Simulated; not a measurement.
# C2H2S2: a spread of methods and bases, part 2 of 2

Gaussian basis; the settings change from run to run. The steps go on from the part before.

## 7. wB97/ANO-RCC-VTZP

Input file in.yaml:

```yaml
crystal:
  periodic: [false, false, false]
  atoms:
    - {symbol: S, position_ang: [-0.464369, -2.239972, 0.251558]}
    - {symbol: C, position_ang: [-0.393356, -0.677775, -0.056623]}
    - {symbol: C, position_ang: [0.399790, 0.538248, 0.063434]}
    - {symbol: S, position_ang: [-1.237041, 0.644796, -0.758410]}
    - {symbol: H, position_ang: [1.263897, 0.657516, -0.583442]}
    - {symbol: H, position_ang: [0.473279, 1.013188, 1.037282]}
basis:
  gaussian: {orbitals: ANO-RCC-VTZP}
hamiltonian: {xc: {name: wB97}}
output: {forces: true}
```

Command:

```console
$ dft run in.yaml --threads 2 --pin off --events-out ev --progress --plain --max-ram 4352MiB
```

What it wrote:

```text
Functional definition: wB97
  name "wB97"
  cite "Chai & Head-Gordon, J. Chem. Phys. 128, 084106 (2008) doi:10.1063/1.2834918"
  cite "Becke, J. Chem. Phys. 107, 8554 (1997) doi:10.1063/1.475007"
  parameter omega = 0.4/bohr
  parameter cx1 = 1.13116
  parameter cx2 = -2.74915
  parameter cx3 = 12.0900
  parameter cx4 = -5.71642
  parameter css1 = -2.55352
  parameter css2 = 11.8926
  parameter css3 = -26.9452
  parameter css4 = 17.0927
  parameter cos1 = 3.99051
  parameter cos2 = -17.0066
  parameter cos3 = 1.07292
  parameter cos4 = 8.88211
  # The coefficients of nought are those of the uniform gas.
  exchange = spin_sum(e_x_unif_sr(omega)*poly(b97_u_x, 1, cx1, cx2, cx3, cx4)) + exact_x_lr(omega)
  correlation = spin_sum(e_c_pw_same_spin*poly(b97_u_same, 1, css1, css2, css3, css4))
      + integral(e_c_pw_opposite_spin*poly(b97_u_opposite, 1, cos1, cos2, cos3, cos4))
1196 factors; their error is unknown
398 factors; integrals over basis functions are off by at most 3.3e-5 eV
mean field evaluation 1: about -23836.2932 eV, gradient 2.0e1 eV
mean field evaluation 2: about -23836.9326 eV, gradient 1.4e1 eV
mean field evaluation 4: about -23837.4357 eV, gradient 1.0e0 eV
mean field evaluation 8: about -23837.4454 eV, gradient 7.8e-2 eV
mean field evaluation 16: about -23837.3721 eV, gradient 8.7e-5 eV
mean field -23837.37209353 eV, -876.0072668861 hartree, gradient 8.6e-5 eV, S^2 0.000000; 0 other end points of the search recorded, 0 dependent functions left out
the calculation of the forces begins
reference -23837.37207834 eV, -876.0072663279 hartree; 23, 23 occupied and 133, 133 virtual orbitals, 1196 factors
Total energy: -23837.37207834 eV, -876.0072663279 hartree
Relativity: scalar
Atom 0 at    -0.464369    -2.239972     0.251558 Å, force     0.008164     0.205956    -0.041230 eV/Å
Atom 1 at    -0.393356    -0.677775    -0.056623 Å, force    -0.187409    -0.224135    -0.042162 eV/Å
Atom 2 at     0.399790     0.538248     0.063434 Å, force    -0.127696     0.250698    -0.117402 eV/Å
Atom 3 at    -1.237041     0.644796    -0.758410 Å, force     0.351451    -0.160832     0.206695 eV/Å
Atom 4 at     1.263897     0.657516    -0.583442 Å, force    -0.028349    -0.033104     0.009462 eV/Å
Atom 5 at     0.473279     1.013188     1.037282 Å, force    -0.016160    -0.038584    -0.015362 eV/Å
Dipole moment:     0.229451     0.468455     0.009130 e Å
```

Run time: 13 s. Hardware: 2 threads of Arm Neoverse V2, shared host.

Largest force 0.438 eV/Å, dipole 2.51 D.

## 8. BLYP/def2-TZVP

Options: unrestricted orbitals, atoms shaken by 0.08 Å, D4 dispersion, high accuracy.

Input file in.yaml:

```yaml
crystal:
  periodic: [false, false, false]
  atoms:
    - {symbol: S, position_ang: [-0.381556, -2.145492, 0.160797]}
    - {symbol: C, position_ang: [-0.444901, -0.607344, 0.008824]}
    - {symbol: C, position_ang: [0.413306, 0.518106, 0.038825]}
    - {symbol: S, position_ang: [-1.118152, 0.664258, -0.761084]}
    - {symbol: H, position_ang: [1.224482, 0.552730, -0.501940]}
    - {symbol: H, position_ang: [0.445966, 1.043682, 1.053544]}
basis:
  gaussian: {orbitals: def2-TZVP}
magnetization: {spin_polarized: true, initial_magnetization: 0}
hamiltonian: {xc: {name: BLYP}, dispersion: d4}
accuracy: high
```

Launched as before.

What it wrote:

```text
Functional definition: BLYP
  name "BLYP"
  cite "Becke, Phys. Rev. A 38, 3098 (1988) doi:10.1103/PhysRevA.38.3098"
  cite "Lee, Yang & Parr, Phys. Rev. B 37, 785 (1988) doi:10.1103/PhysRevB.37.785"
  parameter beta = 0.0042
  parameter a = 0.04918
  parameter b = 0.132
  parameter c = 0.2533
  parameter d = 0.349
  exchange = b88_x(beta = beta)
  correlation = lyp_c(a = a, b = b, c = c, d = d)
2498 factors; integrals over basis functions are off by at most 3.6e-9 eV
mean field evaluation 1: about -23759.8442 eV, gradient 5.9e1 eV
mean field evaluation 2: about -23693.0965 eV, gradient 1.2e2 eV
mean field evaluation 4: about -23774.6990 eV, gradient 1.5e1 eV
mean field evaluation 8: about -23775.7984 eV, gradient 3.0e-1 eV
mean field evaluation 16: about -23775.7950 eV, gradient 2.5e-4 eV
mean field -23775.79503201 eV, -873.7443516138 hartree, gradient 5.3e-8 eV, S^2 0.000000; 0 other end points of the search recorded, 0 dependent functions left out
reference -23775.79507900 eV, -873.7443533405 hartree; 23, 23 occupied and 125, 125 virtual orbitals, 2498 factors
Total energy: -23776.16034310 eV, -873.7577765486 hartree
```

It took 8 s on 2 threads of Arm Neoverse V2, shared host; peak memory 0.52 GiB.

⟨S²⟩ 0.000.

## 9. RPA/def2-TZVPD

Options: unrestricted orbitals, correlated electrons set to all.

Input file in.yaml:

```yaml
crystal:
  periodic: [false, false, false]
  atoms:
    - {symbol: S, position_ang: [-0.464369, -2.239972, 0.251558]}
    - {symbol: C, position_ang: [-0.393356, -0.677775, -0.056623]}
    - {symbol: C, position_ang: [0.399790, 0.538248, 0.063434]}
    - {symbol: S, position_ang: [-1.237041, 0.644796, -0.758410]}
    - {symbol: H, position_ang: [1.263897, 0.657516, -0.583442]}
    - {symbol: H, position_ang: [0.473279, 1.013188, 1.037282]}
basis:
  gaussian: {orbitals: def2-TZVPD}
magnetization: {spin_polarized: true, initial_magnetization: 0}
hamiltonian: {xc: {name: HSE06}}
correlation: {method: rpa, electrons: all}
```

Same command.

What it wrote:

```text
Functional definition: HSE06
  name "HSE06"
  cite "Heyd, Scuseria & Ernzerhof, J. Chem. Phys. 118, 8207 (2003) doi:10.1063/1.1564060"
  cite "Krukau, Vydrov, Izmaylov & Scuseria, J. Chem. Phys. 125, 224106 (2006) doi:10.1063/1.2404663"
  cite "Heyd & Scuseria, J. Chem. Phys. 120, 7274 (2004) doi:10.1063/1.1668634"
  cite "Ernzerhof & Perdew, J. Chem. Phys. 109, 3313 (1998) doi:10.1063/1.476928"
  cite "Perdew, Burke & Ernzerhof, Phys. Rev. Lett. 77, 3865 (1996) doi:10.1103/PhysRevLett.77.3865"
  parent pbe
  parameter a = 0.25
  parameter omega = 0.11/bohr
  # The whole range is PBE's own exchange, as in plane waves. The composition of these papers is wPBEh.
  exchange = pbe_x - a*pbe_x_sr(omega) + a*exact_x_sr(omega)
  correlation = pbe_c
1169 factors; integrals over basis functions are off by at most 8.3e-4 eV
106 factors; integrals over basis functions are off by at most 1.2e-5 eV
mean field evaluation 1: about -23759.3378 eV, gradient 4.0e1 eV
mean field evaluation 2: about -23759.4097 eV, gradient 4.0e1 eV
mean field evaluation 4: about -23766.5164 eV, gradient 9.2e0 eV
mean field evaluation 8: about -23766.9140 eV, gradient 5.8e-1 eV
mean field evaluation 16: about -23766.9179 eV, gradient 2.2e-4 eV
mean field -23766.91794496 eV, -873.4181246816 hartree, gradient 3.7e-6 eV, S^2 0.000000; 0 other end points of the search recorded, 0 dependent functions left out
reference -23726.34312061 eV, -871.9270273893 hartree; 23, 23 occupied and 161, 161 virtual orbitals, 1169 factors
Total energy: -23762.39341025 eV, -873.2518510981 hartree
```

Run time: 11 s. Hardware: 2 threads of Arm Neoverse V2, shared host; peak memory 0.56 GiB.

⟨S²⟩ 0.000.

## 10. RPA/x2c-TZVPPall

Edit in.yaml of step 9 so:

```diff
@@ -10,5 +10,4 @@
 basis:
-  gaussian: {orbitals: def2-TZVPD}
-magnetization: {spin_polarized: true, initial_magnetization: 0}
-hamiltonian: {xc: {name: HSE06}}
-correlation: {method: rpa, electrons: all}
+  gaussian: {orbitals: x2c-TZVPPall}
+hamiltonian: {xc: {name: PBE}}
+correlation: {method: rpa}
```

The command is unchanged.

What it wrote:

```text
Functional definition: PBE
  name "PBE"
  cite "Perdew, Burke & Ernzerhof, Phys. Rev. Lett. 77, 3865 (1996) doi:10.1103/PhysRevLett.77.3865"
  parent pbe
  parameter kappa = 0.804
  parameter beta = 0.06672455060314922
  exchange = pbe_x(kappa = kappa, mu = beta*pi^2/3)
  correlation = pbe_c(beta = beta)
1053 factors; integrals over basis functions are off by at most 7.8e-4 eV
mean field evaluation 1: about -23812.8684 eV, gradient 7.5e1 eV
mean field evaluation 2: about -23812.8623 eV, gradient 7.5e1 eV
mean field evaluation 4: about -23825.3099 eV, gradient 1.8e1 eV
mean field evaluation 8: about -23826.0624 eV, gradient 4.2e-1 eV
mean field evaluation 16: about -23826.0628 eV, gradient 3.7e-4 eV
mean field -23826.06278421 eV, -875.5916574343 hartree, gradient 1.6e-6 eV, S^2 0.000000; 0 other end points of the search recorded, 0 dependent functions left out
12 core orbitals not correlated: weight in the atoms' cores, before any rotation towards them, 1.000 or more for the frozen orbitals, at most 0.000 for the correlated occupied ones
reference -23785.39938564 eV, -874.0973050996 hartree; 11, 11 occupied and 151, 151 virtual orbitals, 1053 factors
Total energy: -23814.75009781 eV, -875.1759238772 hartree
Relativity: scalar
```

It took 3.3 s on 2 threads of Arm Neoverse V2, shared host.

## 11. All runs side by side

| level | charge | multiplicity | geometry | functions | energy (eV) | time |
| --- | --- | --- | --- | --- | --- | --- |
| wB97X-V/pcseg-2 | 0 | 1 | relaxed | 156 | -23827.520 | 47 s |
| r2SCAN/pcseg-2 | 0 | 1 | relaxed, point charge | 156 | -23775.038 | 15 s |
| B3LYP/def2-TZVPP | 0 | 1 | relaxed | 174 | -23778.387 | 3 s |
| r2SCANh/def2-mTZVPP | 0 | 1 | relaxed | 102 | -23774.054 | 8.5 s |
| wB97X-V/6-31++G** | 0 | 1 | shaken | 96 | -23770.173 | 6 s |
| wB97/ANO-RCC-VTZP | 0 | 1 | relaxed | 156 | -23837.372 | 13 s |
| BLYP/def2-TZVP | 0 | 1 | shaken | 148 | -23776.160 | 8 s |
| RPA/def2-TZVPD | 0 | 1 | relaxed | 184 | -23762.393 | 11 s |
| RPA/x2c-TZVPPall | 0 | 1 | relaxed | 174 | -23814.750 | 3.3 s |

## 12. What came out

The summary covers parts 1 to 2.

| quantity | value |
| --- | --- |
| runs | 9 |
| quickest | B3LYP/def2-TZVPP, 3 s |
| slowest | wB97X-V/pcseg-2, 47 s |
| spread of total energies, same state and geometry | 75.0 eV |
| dipole, same state and geometry | 2.39 to 2.51 D |

In words: Run time spans a factor of 16, from B3LYP/def2-TZVPP to wB97X-V/pcseg-2. The jobs differ in tasks and options as well as level. The totals spread over 75 eV; they can't be compared across methods or bases. Some of these runs are scalar-relativistic and others not, which shifts the totals of all-electron atoms past neon by eV; core potentials, where a basis has them, take the core out of the total altogether. At the PBE0-D4/def2-TZVP geometry and in the same state, runs without warnings or point charges leave forces up to 0.70 eV/Å (r2SCANh/def2-mTZVPP), against 4.7 eV/Å where the atoms were moved. At that geometry and state the dipole changes by 5 % between the lowest and highest value.
